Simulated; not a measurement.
**Question.** MgS (rock salt, Fm-3m) is relaxed with the unnamed program at the r²SCAN level (PAW). What lattice parameters of the conventional cell result?

**Answer.** a = 5.205 Å.

**Question.** Is it a metal or does it have a gap at this level?

**Answer.** A gap of 3.47 eV, indirect.

Measured, for comparison: a (Å) 5.188 [static lattice; 0 K; as given in Tamar Goldzak, Xiao Wang, Hong-Zhou Ye et al., The Journal of Chemical Physics (2022), arXiv:2208.04865] against 5.205. The calculation is for a static lattice.

Symmetry was held in the r²SCAN relaxation.

Potentials: the earlier of the program's two PAW sets. The files were generated under PBE; for other functionals the program regenerates the frozen cores, and for LDA and PBEsol the local potential too.
